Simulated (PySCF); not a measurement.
**C₃H₉N: NMR shifts and spin-spin couplings**

Aim: predict the NMR shifts and spin-spin couplings of C₃H₉N (`CC(C)N`).

The runs use PySCF 2.14.0, with density-fitted response routines of our own; the level of theory stands in each step. All values are computed, except where a source is named. Atoms count from 0, in the outputs and in this text.

**1. Starting geometry**

13 atoms, charge 0, multiplicity 1; geometry from: GFN2-xTB.

Bonds of the start (Å): C0–C1 1.53, C1–C2 1.53, C1–N3 1.46, C0–H4 1.09, C0–H5 1.09, C0–H6 1.09, C1–H7 1.11, C2–H8 1.09, C2–H9 1.09, C2–H10 1.09, N3–H11 1.01, N3–H12 1.01.

**2. NMR shieldings: PBE0/pcSseg-1**

The job: settings as JSON, then the geometry in Å.

```
{"job": {"kind": "nmr", "xc": "PBE0", "basis": "pcSseg-1"}, "charge": 0, "multiplicity": 1}
C      1.314121    -0.459988     0.014068
C     -0.137240    -0.128076    -0.322815
C     -0.467521     1.311059     0.065053
N     -1.004065    -1.022998     0.433616
H      1.466336    -0.373667     1.086352
H      1.988101     0.221528    -0.498153
H      1.553625    -1.477397    -0.288111
H     -0.275481    -0.236321    -1.417110
H      0.203701     2.003511    -0.436136
H     -1.490285     1.557345    -0.212563
H     -0.363664     1.429811     1.140054
H     -1.978697    -0.834880     0.225572
H     -0.813320    -1.989441     0.192445
```

With the program's defaults for keys left out, this is: GIAO PBE0/pcSseg-1 NMR shielding, non-relativistic, gas phase.

**Question.** This job is followed by: B3LYP/pcJ-1 indirect spin-spin coupling, non-relativistic, gas phase. What will the session give for the following? ¹³C shifts against TMS (PBE0/pcSseg-1, means over atoms taken as alike); ¹H shifts against TMS (PBE0/pcSseg-1, means over atoms taken as alike); ¹⁵N shifts against NH3 (PBE0/pcSseg-1); largest coupling of the table (B3LYP/pcJ-1).

**Answer**, as computed:

| quantity | value |
| --- | --- |
| ¹³C shifts against TMS (PBE0/pcSseg-1, means over atoms taken as alike) | 47.2, 27.1 ppm |
| ¹H shifts against TMS (PBE0/pcSseg-1, means over atoms taken as alike) | 3.41, 1.03, 0.70 ppm |
| ¹⁵N shifts against NH3 (PBE0/pcSseg-1) | 58.6 ppm |
| measured, and computed on the same scale | C1 δ 43.0, 47.2; C0 δ 26.5, 27.1; H7 δ 3.07, 3.41; H4 δ 1.03, 1.03 ppm |
| largest coupling of the table (B3LYP/pcJ-1) | ¹J(C,H) C1–H7, 135.8 Hz |

H7 (hydrogen on an sp3 CH bonded to N) lies farthest downfield among hydrogen, at 3.41 ppm; its carbon carries N, which withdraws density. At PBE0/pcSseg-1: The widest tensor belongs to N3: span 77 ppm, with a paramagnetic part of -106 ppm. Against the measured ¹³C shifts the unscaled results are off by 2.4 ppm on average (signed mean +2.4, 2 signals). 2 measured ¹H shifts can be compared: mean absolute error 0.17 ppm, mean signed error +0.17 ppm. Vibration, temperature and solvent are missing from the calculation, and it holds one conformer, so part of the miss against the measured shifts is not the functional's. Of the pairs tabulated at B3LYP/pcJ-1, C1–H7 couples most strongly (135.8 Hz; Fermi contact 134.4 Hz).

**Sources of the measured values.**

From Pretsch, Buehlmann, Badertscher, Structure Determination of Organic Compounds, 4th ed. (2009), for a solution: ¹³C shift of C1 against TMS 43 ppm; ¹³C shift of C0, C2 against TMS 26.5 ppm; ¹H shift of H7 against TMS 3.07 ppm; ¹H shift of H4, H5, H6, H8, H9, H10 against TMS 1.03 ppm.

Wall times with 13 atoms in the input: PBE0/pcSseg-1 NMR shielding, 5.7 s; B3LYP/pcJ-1 indirect spin-spin coupling, 14 s. They ran on one thread (processor not recorded). The times give a sense of scale, and aren't a controlled comparison.
